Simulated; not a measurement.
**AlBe+ (triplet): correlated methods under varied settings**

Aim: run AlBe+ (triplet) at one geometry under a spread of methods and options, and see what each costs and gives.

Method: the settings change from run to run; program: unnamed code, Gaussian basis.

28 further runs of the same task are left out: 5 for a known fault of the program, 11 that didn't finish, 12 set aside as unsound or not needed. Runs told in other sessions of the task aren't counted.

## Step 1: The geometry

The geometry is a PBE0/def2-TZVP stationary point (not a proven minimum) of the parent state, kept for this charge and spin.

2 atoms, charge 1, spin multiplicity 3.

Atoms are counted from 1 here; the program's logs count them from 0.

No contacts short enough for the rule that draws bonds.

Geometry (Å):

| atom | x (Å) | y (Å) | z (Å) |
| --- | --- | --- | --- |
| Al1 | 0.0000 | 0.0000 | 0.0000 |
| Be2 | 0.0000 | 0.0000 | 2.4125 |

## Step 2: CCSD on ROHF/aug-cc-pVDZ

The input, in.yaml:

```yaml
crystal:
  periodic: [false, false, false]
  atoms:
    - {symbol: Al, position_ang: [0.000000, 0.000000, 0.000000]}
    - {symbol: Be, position_ang: [0.000000, 0.000000, 2.412500]}
basis:
  gaussian: {orbitals: aug-cc-pVDZ, point_charges: [{charge: -0.50, position_ang: [4.485, 0.486, -0.913]}]}
total_charge: 1
magnetization: {spin_polarized: false, initial_magnetization: 2}
correlation: {method: ccsd, electrons: valence}
scf: {omitted_lower_state_checks: [cluster_reference]}
output: {forces: true}
```

Started as:

```bash
$ dft run in.yaml --threads 1 --pin off --events-out ev --progress --plain --max-ram 2393MiB
```

Log:

```text
Functional definition: HF
  name "HF"
  cite "Fock, Z. Phys. 61, 126 (1930) doi:10.1007/BF01340294"
  parent pbe
  exchange = exact_x
  correlation = 0
these checks for a lower state are left out or cut short: cluster_reference
483 factors; integrals over basis functions are off by at most 6.8e-4 eV
mean field evaluation 1: about -6972.5751 eV, gradient 3.6e0 eV
mean field evaluation 2: about -6972.5955 eV, gradient 3.6e0 eV
mean field evaluation 4: about -6972.7998 eV, gradient 4.8e-1 eV
mean field evaluation 8: about -6972.8395 eV, gradient 3.3e-1 eV
mean field evaluation 16: about -6972.8994 eV, gradient 1.2e-1 eV
mean field evaluation 32: about -6973.5945 eV, gradient 7.3e-2 eV
mean field evaluation 64: about -6973.0347 eV, gradient 1.0e0 eV
mean field -6973.59465811 eV, -256.2748768134 hartree, gradient 3.0e-6 eV, S^2 2.000000; 8 other end points of the search recorded, 0 dependent functions left out
5 core orbitals not correlated, not the lowest: weight in the atoms' cores, before any rotation towards them, 1.000 or more for the frozen orbitals, at most 0.000 for the correlated occupied ones
reference -6973.59465811 eV, -256.2748768134 hartree; 4, 2 occupied and 41, 43 virtual orbitals, 483 factors
second order -0.92970991 eV of doubles, -0.04369987 eV of singles
cycle   1  -1.24507953 eV  change   -2.7e-1 eV  update   5.9e-2
cycle   2  -1.39818247 eV  change   -1.5e-1 eV  update   2.9e-2
cycle   3  -1.41498128 eV  change   -1.7e-2 eV  update   1.2e-2
cycle   4  -1.42266433 eV  change   -7.7e-3 eV  update   4.6e-3
cycle   5  -1.42070540 eV  change    2.0e-3 eV  update   2.7e-3
cycle   6  -1.42198405 eV  change   -1.3e-3 eV  update   2.3e-3
cycle   7  -1.42255704 eV  change   -5.7e-4 eV  update   2.1e-3
cycle   8  -1.42197232 eV  change    5.8e-4 eV  update   1.7e-3
cycle   9  -1.42371168 eV  change   -1.7e-3 eV  update   8.2e-4
cycle  10  -1.42327779 eV  change    4.3e-4 eV  update   3.4e-4
cycle  11  -1.42336746 eV  change   -9.0e-5 eV  update   1.2e-4
cycle  12  -1.42335818 eV  change    9.3e-6 eV  update   5.0e-5
cycle  13  -1.42337577 eV  change   -1.8e-5 eV  update   2.6e-5
cycle  14  -1.42336853 eV  change    7.2e-6 eV  update   1.3e-5
cycle  15  -1.42336736 eV  change    1.2e-6 eV  update   5.1e-6
cycle  16  -1.42336849 eV  change   -1.1e-6 eV  update   2.2e-6
cycle  17  -1.42336797 eV  change    5.2e-7 eV  update   8.7e-7
cycle  18  -1.42336795 eV  change    1.9e-8 eV  update   3.7e-7
cycle  19  -1.42336783 eV  change    1.2e-7 eV  update   1.6e-7
the calculation of the forces begins
Total energy: -6975.01802594 eV, -256.3271846162 hartree
Atom 0 at     0.000000     0.000000     0.000000 Å, force     0.260149     0.028190    -0.705990 eV/Å
Atom 1 at     0.000000     0.000000     2.412500 Å, force     0.064963     0.007040     0.604864 eV/Å
Dipole moment:     0.200435     0.021720    -0.050802 e Å
Checks for a lower state left out: cluster_reference
```

Wall time 2.5 s (1 thread of Arm Neoverse V2, shared host).

From the report: correlation -1.4234 eV; T1 0.039; largest double amplitude 0.08.

## Step 3: MRCISD+Q(4,6)/def2-mTZVP

The input, in.yaml:

```yaml
crystal:
  periodic: [false, false, false]
  atoms:
    - {symbol: Al, position_ang: [0.000000, 0.000000, 0.000000]}
    - {symbol: Be, position_ang: [0.000000, 0.000000, 2.412500]}
basis:
  gaussian: {orbitals: def2-mTZVP}
total_charge: 1
magnetization: {spin_polarized: false, initial_magnetization: 2}
correlation: {method: fic_mrcisd_q, electrons: valence, active_space: {window: {electrons: 4, orbitals: 6}}}
```

The command is unchanged.

Log:

```text
Functional definition: HF
  name "HF"
  cite "Fock, Z. Phys. 61, 126 (1930) doi:10.1007/BF01340294"
  parent pbe
  exchange = exact_x
  correlation = 0
338 factors; integrals over basis functions are off by at most 2.8e-4 eV
mean field evaluation 1: about -6971.0121 eV, gradient 4.1e0 eV
mean field evaluation 2: about -6971.0169 eV, gradient 4.1e0 eV
mean field evaluation 4: about -6971.2158 eV, gradient 5.2e-1 eV
mean field evaluation 8: about -6971.2375 eV, gradient 1.3e-1 eV
mean field evaluation 16: about -6971.1919 eV, gradient 1.3e0 eV
mean field evaluation 32: about -6971.9773 eV, gradient 4.2e-5 eV
mean field evaluation 64: about -6971.6456 eV, gradient 1.1e0 eV
mean field evaluation 96: about -6971.2589 eV, gradient 2.4e-3 eV
mean field -6971.97728641 eV, -256.2154394996 hartree, gradient 8.3e-7 eV, S^2 2.000000; 7 other end points of the search recorded, 0 dependent functions left out
reference -6971.97728641 eV, -256.2154394996 hartree; 9, 7 occupied and 24, 26 virtual orbitals, 338 factors
state -6972.72717325 eV, -256.2429973328 hartree
contracted CI cycle   1: correlation 0.00000000 eV, 0.0000000000 hartree, residual 1.50e1 eV
contracted CI cycle   2: correlation -0.79454118 eV, -0.0291988499 hartree, residual 1.47e0 eV
contracted CI cycle   3: correlation -0.82588848 eV, -0.0303508419 hartree, residual 4.19e-1 eV
contracted CI cycle   4: correlation -0.82862852 eV, -0.0304515366 hartree, residual 1.84e-1 eV
contracted CI cycle   5: correlation -0.82901898 eV, -0.0304658857 hartree, residual 4.54e-2 eV
contracted CI cycle   6: correlation -0.82905764 eV, -0.0304673062 hartree, residual 1.82e-2 eV
contracted CI cycle   7: correlation -0.82906189 eV, -0.0304674625 hartree, residual 5.04e-3 eV
contracted CI cycle   8: correlation -0.82906233 eV, -0.0304674788 hartree, residual 1.97e-3 eV
contracted CI cycle   9: correlation -0.82906240 eV, -0.0304674813 hartree, residual 8.08e-4 eV
state -6972.72717325 eV, -256.2429973328 hartree; corrected -6973.57154912 eV, -256.2740275737 hartree
Total energy: -6973.57154912 eV, -256.2740275737 hartree
```

Run time: 1.4 s. Hardware: 1 thread of Arm Neoverse V2, shared host.

From the report: 69 determinants; active occupations 1.93, 1.00, 0.99, 0.03, 0.03, 0.02.

## Step 4: CISDT/def2-SVP

The input, in.yaml:

```yaml
crystal:
  periodic: [false, false, false]
  atoms:
    - {symbol: Al, position_ang: [0.000000, 0.000000, 0.000000]}
    - {symbol: Be, position_ang: [0.000000, 0.000000, 2.412500]}
basis:
  gaussian: {orbitals: def2-SVP}
total_charge: 1
magnetization: {spin_polarized: false, initial_magnetization: 2}
correlation: {active_space: {ras: {orbitals: [1, 2, 18], electrons: 4, max_holes: 3, max_particles: 3}, fixed_orbitals: true}}
```

Launched as before.

Log:

```text
Functional definition: HF
  name "HF"
  cite "Fock, Z. Phys. 61, 126 (1930) doi:10.1007/BF01340294"
  parent pbe
  exchange = exact_x
  correlation = 0
286 factors; integrals over basis functions are off by at most 4.5e-4 eV
mean field evaluation 1: about -6968.3469 eV, gradient 3.7e0 eV
mean field evaluation 2: about -6968.3812 eV, gradient 3.8e0 eV
mean field evaluation 4: about -6968.5957 eV, gradient 5.3e-1 eV
mean field evaluation 8: about -6968.6192 eV, gradient 2.9e-1 eV
mean field evaluation 16: about -6968.6528 eV, gradient 1.4e-1 eV
mean field evaluation 32: about -6969.3276 eV, gradient 5.1e-1 eV
mean field evaluation 64: about -6968.6669 eV, gradient 1.2e-1 eV
mean field evaluation 96: about -6968.6681 eV, gradient 1.2e-2 eV
mean field -6969.33552351 eV, -256.1183565037 hartree, gradient 4.2e-7 eV, S^2 2.000000; 7 other end points of the search recorded, 0 dependent functions left out
reference -6969.33552351 eV, -256.1183565037 hartree; 9, 7 occupied and 18, 20 virtual orbitals, 286 factors
state -6970.61038979 eV, -256.1652069752 hartree
Total energy: -6970.61038979 eV, -256.1652069752 hartree
```

Wall time 0.63 s (1 thread of Arm Neoverse V2, shared host).

From the report: 5,595 determinants.

## Step 5: CCSDT(Q) on UHF/cc-pVDZ

The input, in.yaml:

```yaml
crystal:
  periodic: [false, false, false]
  atoms:
    - {symbol: Al, position_ang: [0.000000, 0.000000, 0.000000]}
    - {symbol: Be, position_ang: [0.000000, 0.000000, 2.412500]}
basis:
  gaussian: {orbitals: cc-pVDZ}
total_charge: 1
magnetization: {spin_polarized: true, initial_magnetization: 2}
correlation: {method: ccsdt_q, electrons: outside_noble_gas}
accuracy: high
output: {forces: true}
```

Same command.

Log:

```text
Functional definition: HF
  name "HF"
  cite "Fock, Z. Phys. 61, 126 (1930) doi:10.1007/BF01340294"
  parent pbe
  exchange = exact_x
  correlation = 0
617 factors; integrals over basis functions are off by at most 3.4e-9 eV
mean field evaluation 1: about -6971.1704 eV, gradient 3.6e0 eV
mean field evaluation 2: about -6971.1904 eV, gradient 3.6e0 eV
mean field evaluation 4: about -6971.5155 eV, gradient 7.9e-1 eV
mean field evaluation 8: about -6971.5535 eV, gradient 1.2e-1 eV
mean field evaluation 16: about -6971.5803 eV, gradient 7.5e-2 eV
mean field evaluation 32: about -6972.1161 eV, gradient 1.2e-8 eV
mean field evaluation 64: about -6972.1159 eV, gradient 1.5e-1 eV
mean field evaluation 96: about -6972.0322 eV, gradient 6.7e-1 eV
mean field evaluation 128: about -6971.5694 eV, gradient 1.1e-1 eV
mean field evaluation 160: about -6968.4567 eV, gradient 1.6e-1 eV
mean field evaluation 192: about -6971.5534 eV, gradient 1.2e-1 eV
mean field evaluation 224: about -6968.4608 eV, gradient 1.5e-1 eV
mean field evaluation 256: about -6968.3620 eV, gradient 2.5e-1 eV
mean field evaluation 288: about -6971.5804 eV, gradient 1.1e-3 eV
mean field evaluation 320: about -6969.0238 eV, gradient 7.9e-3 eV
mean field -6972.11605542 eV, -256.2205391668 hartree, gradient 7.8e-9 eV, S^2 2.020996; 9 other end points of the search recorded, 0 dependent functions left out
determinant -6972.11605542 eV, -256.2205391668 hartree, with singles and doubles -6973.41394949 eV, -256.2682358940 hartree
determinant -6971.58037346 eV, -256.2008532176 hartree, with singles and doubles -6973.24689279 eV, -256.2620966737 hartree
determinant -6969.02376744 eV, -256.1068996795 hartree, with singles and doubles -6971.06347067 eV, -256.1818573906 hartree
determinant -6972.11605542 eV, -256.2205391668 hartree, with singles and doubles -6973.41488067 eV, -256.2682701141 hartree
determinant -6971.58037346 eV, -256.2008532176 hartree, with singles and doubles -6973.24727153 eV, -256.2621105919 hartree
6 core orbitals not correlated: weight in the atoms' cores, before any rotation towards them, 1.000 or more for the frozen orbitals, at most 0.000 for the correlated occupied ones
reference -6972.11605542 eV, -256.2205391668 hartree; 3, 1 occupied and 23, 25 virtual orbitals, 617 factors
second order -0.85444504 eV of doubles, -0.00000000 eV of singles
cycle   1  -1.11880137 eV  change   -2.6e-1 eV  update   6.1e-2
cycle   2  -1.31532282 eV  change   -2.0e-1 eV  update   3.2e-2
cycle   3  -1.33514171 eV  change   -2.0e-2 eV  update   9.1e-3
cycle   4  -1.34069470 eV  change   -5.6e-3 eV  update   3.1e-3
cycle   5  -1.33928177 eV  change    1.4e-3 eV  update   1.2e-3
cycle   6  -1.33917135 eV  change    1.1e-4 eV  update   5.4e-4
cycle   7  -1.33972736 eV  change   -5.6e-4 eV  update   2.7e-4
cycle   8  -1.33951317 eV  change    2.1e-4 eV  update   1.4e-4
cycle   9  -1.33951192 eV  change    1.3e-6 eV  update   6.5e-5
cycle  10  -1.33953766 eV  change   -2.6e-5 eV  update   2.3e-5
cycle  11  -1.33953893 eV  change   -1.3e-6 eV  update   8.9e-6
cycle  12  -1.33953528 eV  change    3.7e-6 eV  update   3.5e-6
cycle  13  -1.33953641 eV  change   -1.1e-6 eV  update   1.4e-6
cycle  14  -1.33953689 eV  change   -4.7e-7 eV  update   5.3e-7
cycle  15  -1.33953653 eV  change    3.6e-7 eV  update   2.3e-7
cycle  16  -1.33953654 eV  change   -9.0e-9 eV  update   7.6e-8
cycle  17  -1.33953656 eV  change   -2.1e-8 eV  update   4.0e-8
cycle  18  -1.33953656 eV  change   -2.9e-9 eV  update   2.3e-8
cycle  19  -1.33953656 eV  change   -1.2e-9 eV  update   2.0e-8
cycle  20  -1.33953657 eV  change   -6.3e-9 eV  update   1.0e-8
cycle  21  -1.33953657 eV  change   -4.9e-9 eV  update   3.9e-9
cycle  22  -1.33953657 eV  change  -9.0e-10 eV  update   1.5e-9
cycle  23  -1.33953657 eV  change   3.5e-10 eV  update  5.7e-10
cycle  24  -1.33953657 eV  change   2.1e-10 eV  update  2.7e-10
perturbative correction -0.00049726 eV, -0.0000182739 hartree
the calculation of the forces begins
Total energy: -6973.45608925 eV, -256.2697845018 hartree
Atom 0 at     0.000000     0.000000     0.000000 Å, force    -0.000000     0.000000    -0.779642 eV/Å
Atom 1 at     0.000000     0.000000     2.412500 Å, force     0.000000    -0.000000     0.779642 eV/Å
Dipole moment:     0.000000    -0.000000     0.001091 e Å
```

Wall time 9 s (1 thread of Arm Neoverse V2, shared host).

From the report: ⟨S²⟩ of the determinant 2.021 (pure triplet: 2.00); correlation -1.3400 eV; T1 0.021; largest double amplitude 0.08.

(Part 1 of 2 ends here.)
